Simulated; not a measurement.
Rock-salt BaSe was calculated with LDA (PAW).

Numerical settings: plane-wave cutoff 520 eV, 10×10×10 k mesh, Fermi–Dirac smearing 0.01 eV, scalar-relativistic PAW data made under PBE.

Properties against volume:

```json
[
 {"V (Å³/atom)": "31.973", "P (GPa)": "3.15", "direct gap at Γ (eV)": "3.394", "smallest gap on the k mesh (eV)": "1.605"},
 {"V (Å³/atom)": "32.654", "P (GPa)": "1.98", "direct gap at Γ (eV)": "3.289", "smallest gap on the k mesh (eV)": "1.651"},
 {"V (Å³/atom)": "33.334", "P (GPa)": "0.94", "direct gap at Γ (eV)": "3.190", "smallest gap on the k mesh (eV)": "1.693"},
 {"V (Å³/atom)": "34.014", "P (GPa)": "0.00", "direct gap at Γ (eV)": "3.094", "smallest gap on the k mesh (eV)": "1.732"},
 {"V (Å³/atom)": "34.694", "P (GPa)": "-0.84", "direct gap at Γ (eV)": "3.003", "smallest gap on the k mesh (eV)": "1.768"},
 {"V (Å³/atom)": "35.375", "P (GPa)": "-1.59", "direct gap at Γ (eV)": "2.916", "smallest gap on the k mesh (eV)": "1.802"},
 {"V (Å³/atom)": "36.055", "P (GPa)": "-2.26", "direct gap at Γ (eV)": "2.832", "smallest gap on the k mesh (eV)": "1.833"}
]
```

The fundamental gap (1.73 eV at the equilibrium volume, with added k points) lies elsewhere than Γ–Γ.

Measured, for comparison: band gap 3.42 eV (2 K, not corrected to a static lattice, indirect Γ–X, single crystal, as cited; as tabulated in Sobolev et al. (2017), doi:10.1007/s10812-017-0427-1).

Spin–orbit coupling is not included.
